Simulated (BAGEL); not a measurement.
**ClF (SMILES FCl): PBE0/cc-pVTZ (density fitting with cc-pvqz-jkfit)**

What is the energy change on altering one bond length of ClF at PBE0/cc-pVTZ (density fitting with cc-pvqz-jkfit)? 

Program for the calculation: BAGEL 1.2.2.

7 further runs of the same task are left out: 2 that didn't finish, 5 set aside as unsound or not needed.

**Measured values to compare with.**

From NIST CCCBDB, for the gas: dipole moment 0.88 D.

The results are compared with them further down.

## 1. The molecule

ClF has 2 atoms, charge 0, and is taken as a singlet. SMILES: `FCl`. The coordinates come from a PBE0-D4/def2-TZVP relaxation.

Bond lengths: F1–Cl2 1.620 Å.

## 2. A single-point energy at PBE0/cc-pVTZ (density fitting with cc-pvqz-jkfit)

dft.json reads:

```json
{ "bagel": [

{
  "title": "molecule",
  "basis": "cc-pvtz.json",
  "df_basis": "cc-pvqz-jkfit",
  "angstrom": true,
  "geometry": [
    { "atom": "F", "xyz": [    0.000000,    0.000000,    0.031290 ] },
    { "atom": "Cl", "xyz": [    0.000000,    0.000000,    1.650960 ] }
  ]
},
{
  "title": "ks",
  "xc_func": "pbe0"
},
{
  "title": "print",
  "file": "orbitals.molden",
  "orbitals": true
}

]}
```

The basis set cc-pVTZ is read from a file made from the Basis Set Exchange's data (not shown).

The run is started by

```
$ BAGEL_NUM_THREADS=1 BAGEL dft.json > dft.out
```

Output:

```text
* using 1 threads per process

  ===============================================================
  ===============================================================

  *** Geometry ***

  { "atom" : "F", "xyz" : [      0.000000,      0.000000,      0.059130 ] },
  { "atom" : "Cl", "xyz" : [      0.000000,      0.000000,      3.119862 ] },

  Number of auxiliary basis functions:      254

  Since a DF basis is specified, we compute 2- and 3-index integrals:
    o Being stored without compression. Storage requirement is 0.008 GB

  Number of basis functions:       64
  Number of electrons      :       26

    * METHOD: MOLECULE                             0.04

  *** Kohn-Sham DFT ***

    * Removing 1636 points whose weight is below 1.00e-10
    * Grid points: 28176

  === Nuclear Repulsion ===
    49.9880304213

       - DIIS with orbital gradients will be used.

  === KS iteration (pbe0 / cc-pvtz.json) ===
      0       -534.91331064          0.16100650           0.04
      1       -549.23892873          0.18836360           0.04
      2       -555.07913056          0.12337714           0.04
      3       -558.47857674          0.08426790           0.04
      4       -559.73629288          0.01398680           0.04
      5       -559.75743483          0.00720833           0.04
      6       -559.76823431          0.00128838           0.04
      7       -559.76850581          0.00036641           0.04
      8       -559.76853217          0.00003196           0.04
      9       -559.76853253          0.00000244           0.04
     10       -559.76853253          0.00000036           0.04
     11       -559.76853253          0.00000006           0.04
     12       -559.76853253          0.00000003           0.04
     13       -559.76853253          0.00000000           0.04
    * SCF iteration converged.

    * Permanent dipole moment:
           (   -0.000000,    -0.000000,    -0.345184) a.u.

    * METHOD: KS                                   0.62

    * METHOD: PRINT                                0.01

  ===============================================================
```

Run time: 0.8 s. Hardware: 1 thread of Arm Neoverse V2, shared host.

## 3. The distorted shape, same level

input.json reads:

```json
{ "bagel": [

{
  "title": "molecule",
  "basis": "cc-pvtz.json",
  "df_basis": "cc-pvqz-jkfit",
  "angstrom": true,
  "geometry": [
    { "atom": "F", "xyz": [    0.000000,    0.000000,   -0.454640 ] },
    { "atom": "Cl", "xyz": [    0.000000,    0.000000,    1.650960 ] }
  ]
},
{
  "title": "ks",
  "xc_func": "pbe0"
},
{
  "title": "print",
  "file": "orbitals.molden",
  "orbitals": true
}

]}
```

The basis set cc-pVTZ is read from a file made from the Basis Set Exchange's data (not shown).

The run is started by

```
$ BAGEL_NUM_THREADS=1 BAGEL input.json > input.out
```

Output:

```text
* using 1 threads per process

  ===============================================================
  ===============================================================

  *** Geometry ***

  { "atom" : "F", "xyz" : [      0.000000,      0.000000,     -0.859145 ] },
  { "atom" : "Cl", "xyz" : [      0.000000,      0.000000,      3.119862 ] },

  Number of auxiliary basis functions:      254

  Since a DF basis is specified, we compute 2- and 3-index integrals:
    o Being stored without compression. Storage requirement is 0.008 GB

  Number of basis functions:       64
  Number of electrons      :       26

    * METHOD: MOLECULE                             0.04

  *** Kohn-Sham DFT ***

    * Removing 1285 points whose weight is below 1.00e-10
    * Grid points: 28527

  === Nuclear Repulsion ===
    38.4518014972

       - DIIS with orbital gradients will be used.

  === KS iteration (pbe0 / cc-pvtz.json) ===
      0       -535.10540599          0.13618985           0.04
      1       -550.60979555          0.16328447           0.04
      2       -556.17124269          0.09257266           0.04
      3       -559.33952539          0.03589020           0.04
      4       -558.97149300          0.05057758           0.04
      5       -559.70361676          0.00396831           0.05
      6       -559.70703262          0.00231916           0.04
      7       -559.70779911          0.00073544           0.04
      8       -559.70787936          0.00039336           0.04
      9       -559.70791126          0.00008442           0.04
     10       -559.70791275          0.00000532           0.04
     11       -559.70791276          0.00000107           0.04
     12       -559.70791276          0.00000042           0.04
     13       -559.70791276          0.00000004           0.04
     14       -559.70791276          0.00000002           0.04
     15       -559.70791276          0.00000000           0.04
    * SCF iteration converged.

    * Permanent dipole moment:
           (    0.000000,     0.000000,    -0.690932) a.u.

    * METHOD: KS                                   0.74

    * METHOD: PRINT                                0.01

  ===============================================================
```

It took 0.92 s on 1 thread of Arm Neoverse V2, shared host.

## 4. What came out

At PBE0/cc-pVTZ (density fitting with cc-pvqz-jkfit):

| quantity | value |
| --- | --- |
| first shape: total energy | -559.76853 Eh |
| first shape: dipole moment | 0.88 D |
| first shape: HOMO energy | -9.35 eV |
| first shape: LUMO energy | -2.83 eV |
| first shape: HOMO–LUMO gap | 6.52 eV |
| distorted shape: total energy | -559.70791 Eh |
| distorted shape: dipole moment | 1.76 D |
| distorted shape: HOMO energy | -10.44 eV |
| distorted shape: LUMO energy | -6.74 eV |
| distorted shape: HOMO–LUMO gap | 3.70 eV |
| energy change with the F1–Cl2 bond stretched from 1.620 to 2.106 Å | 1.650 eV |

In words: With the F1–Cl2 bond stretched from 1.620 to 2.106 Å the energy rises by 1.65 eV (38 kcal/mol). The measured dipole moment is 0.88 D (NIST CCCBDB); the computed value is within 0.01 D.
